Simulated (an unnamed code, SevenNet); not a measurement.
Wurtzite ZnO: properties by level of theory

Reference values: lattice constant a 3.248 Å (measured, 4 K, zero-point motion not removed; as tabulated in arXiv:1206.3780); lattice parameter c 5.204 Å (measured, 4 K, zero-point motion not removed; as tabulated in arXiv:1206.3780); bulk modulus 143 GPa (measured, temperature not stated, no zero-point or thermal correction; as tabulated in Toher et al. (2017), arXiv:1611.05714).

```
level (code)            equilibrium lattice constant a (Å)  c axis length (Å)  bulk modulus (GPa)
----------------------  ----------------------------------  -----------------  ------------------
SevenNet-l3i5                                        3.288              5.303                 132
PBE-D3(BJ) (unnamed code)                                      ?                  ?                 136
PBEsol-D3(BJ) (unnamed code)                                   ?                  ?                 152
```

**Question.** Fill in the missing entries.

**Answer.** 
- PBE-D3(BJ) (unnamed code), equilibrium lattice constant a (Å): 3.255
- PBE-D3(BJ) (unnamed code), c axis length (Å): 5.256
- PBEsol-D3(BJ) (unnamed code), equilibrium lattice constant a (Å): 3.211
- PBEsol-D3(BJ) (unnamed code), c axis length (Å): 5.183

Differences from the reference values (errors of the level alone only where the reference is corrected to a static lattice):

```json
[
 {"level": "SevenNet-l3i5", "lattice constant a (%)": "+1.23", "lattice parameter c (%)": "+1.90", "bulk modulus (%)": "-7.7"},
 {"level": "PBE-D3(BJ)", "lattice constant a (%)": "+0.22", "lattice parameter c (%)": "+1.00", "bulk modulus (%)": "-4.9"},
 {"level": "PBEsol-D3(BJ)", "lattice constant a (%)": "-1.14", "lattice parameter c (%)": "-0.40", "bulk modulus (%)": "+6.3"}
]
```

Nearest: lattice constant a, not ranked (one source); lattice parameter c, not ranked (one source); bulk modulus, not ranked (reference at room or unstated temperature).

Machine-learned potentials (SevenNet-l3i5) are trained on DFT data: a solid inside that data is no test of them.

The unnamed code's density-functional and Hartree–Fock values are scalar-relativistic unless marked +SOC, with PAW data made under PBE.

Differences are worked out from the printed values.

Computed values are for the static lattice.
